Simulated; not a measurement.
# Data sheet: Rh (DFT)

Rh:
```
CELL_PARAMETERS angstrom
      0.00000     1.89414     1.89414
      1.89414     0.00000     1.89414
      1.89414     1.89414     0.00000
ATOMIC_POSITIONS crystal
  Rh 0.00000 0.00000 0.00000
```

Space group Fm-3m (No. 225), fcc (Cu type); conventional cell a = 3.788 Å, b = 3.788 Å, c = 3.788 Å, α = 90.00°, β = 90.00°, γ = 90.00°.

Method: the unnamed program at the r²SCAN+D4 level (PAW). Structure relaxed to zero pressure with the same functional. Other levels are named where they apply.

Cell and energy:

| Property | Value |
|---|---|
| Volume per atom | 13.59 Å³ |
| Density | 12.57 g/cm³ |

Electronic structure:

| Quantity | Value |
|---|---|
| Electronic character | metallic (no gap) |
| Density of states at the Fermi level | 1.2 states/eV per atom (mean over ±0.08 eV) |

Mechanics:

| Item | Result |
|---|---|
| Bulk modulus (Birch–Murnaghan fit) | 292 GPa |
| Pressure derivative B′ | 5.1 |
| Elastic constants (relaxed ions, GPa) | C11 = 460, C12 = 208, C44 = 204 |
| Mechanical stability | stable (all eigenvalues of C positive) |
| Hill bulk and shear moduli | 292 and 168 GPa |
| Young's modulus | 423 GPa |
| Poisson's ratio | 0.26 |
| Debye temperature from the elastic constants | 507 K |

Measured values beside these (the calculation is for a static lattice, so differences also hold thermal and zero-point effects unless the basis says static lattice):

```tsv
quantity	measured	r²SCAN+D4	basis and source
a (Å)	3.794	3.788	static lattice; 0 K; static lattice: zero-point anharmonic expansion removed; as given in Daniel Mejia-Rodriguez, S. B. Trickey, Physical review. B. (2018), arXiv:1807.09216
B₀ (GPa)	271	292	static lattice; 0 K; corrected for temperature and zero-point phonon effects; as given in H. Levämäki, M. P. J. Punkkinen, K. Kokko et al., Physical Review B (2014), arXiv:1402.3671
C11 (GPa)	413	460	temperature not stated; as given in Michael J. Mehl, Dimitrios A. Papaconstantopoulos, Physical review. B, Condensed matter (1996), arXiv:mtrl-th/9602003
C12 (GPa)	194	208	temperature not stated; as given in Michael J. Mehl, Dimitrios A. Papaconstantopoulos, Physical review. B, Condensed matter (1996), arXiv:mtrl-th/9602003
C44 (GPa)	184	204	temperature not stated; as given in Michael J. Mehl, Dimitrios A. Papaconstantopoulos, Physical review. B, Condensed matter (1996), arXiv:mtrl-th/9602003
```

Symmetry was held in the r²SCAN+D4 relaxation. No spin polarisation was allowed. The pairwise dispersion correction was not fitted to metals. As this level gives no gap, shear constants depend on the k-mesh and smearing (Fermi–Dirac, 0.1 eV here). On the denser mesh and wider smearing of the elastic run this cell carries a stress of 0.4 GPa. Spin–orbit coupling is left out wherever it is not named.

Potentials: the earlier of the program's two PAW sets. The files were generated under PBE; for other functionals the program regenerates the frozen cores, and for LDA and PBEsol the local potential too.
